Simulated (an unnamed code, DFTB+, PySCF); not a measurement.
# Band gap of cubic BN: levels of theory against measurement

Reference value: 6.2 eV (measured, 300 K, not corrected to a static lattice; as tabulated in arXiv:1206.3780).

```tsv
level (code)	value (eV)	cell (Å³/atom)	difference (eV)
DFTB cp2k-nonscc (DFTB+)	9.52 (direct)	5.91	+3.32
LDA (unnamed code)	4.36 (indirect)	5.91	-1.84
BLYP (unnamed code)	4.87 (indirect)	5.91	-1.33
PBE (unnamed code)	4.47 (indirect)	5.91	-1.73
PBE-D3(BJ) (unnamed code)	4.48 (indirect)	5.86	-1.72
r²SCAN-D4 (unnamed code)	5.01 (indirect)	5.85	-1.19
B3LYP (VWN-RPA form) (unnamed code)	6.54 (indirect)	5.91	+0.34
HSE06 (unnamed code)	5.79 (indirect)	5.91	-0.41
PBE0 (unnamed code)	6.55 (indirect)	5.91	+0.35
Hartree–Fock (unnamed code)	13.72 (indirect)	5.91	+7.52
G0W0@Hartree–Fock (PySCF)	8.20 ± 0.1	5.91	+2.00
QSGW@PBE (PySCF)	7.00 ± 0.2	5.91	+0.80
```

Leaving aside DFTB cp2k-nonscc (doubt noted below): Once the reference is moved by up to 0.43 eV (a margin picked here for doubts on the reference and the settings, and for temperature and zero-point motion) and values within 0.03 eV count as equal, the nearest can be B3LYP (VWN-RPA form) (+0.34 eV), PBE0 (+0.35 eV) or HSE06 (-0.41 eV). Among them Hartree–Fock (+7.52 eV) misses by most.

Density-functional gaps are differences of (generalised) Kohn–Sham levels of a static lattice; semilocal ones lie below quasiparticle gaps as a rule. Measured gaps hold zero-point and thermal shifts unless a correction is named.  A ± on a computed value is a rough bar: the spread of its extrapolation, a floor set from checks against published values, or a statistical error. DFTB cp2k-nonscc: the gap is read on the k mesh or supercell of the run alone and can be too large. DFTB cp2k-nonscc: this tight-binding set is not self-consistent in the charges. Values are at the measured cell; PBE-D3(BJ) at the level's own relaxed cell; r²SCAN-D4 at the level's own relaxed cell. Cutoffs and k meshes differ between the levels. The unnamed code's density-functional and Hartree–Fock values are scalar-relativistic unless marked +SOC, with PAW data made under PBE.

Differences are worked out from the printed values.

The unnamed code is a program for electronic structure.
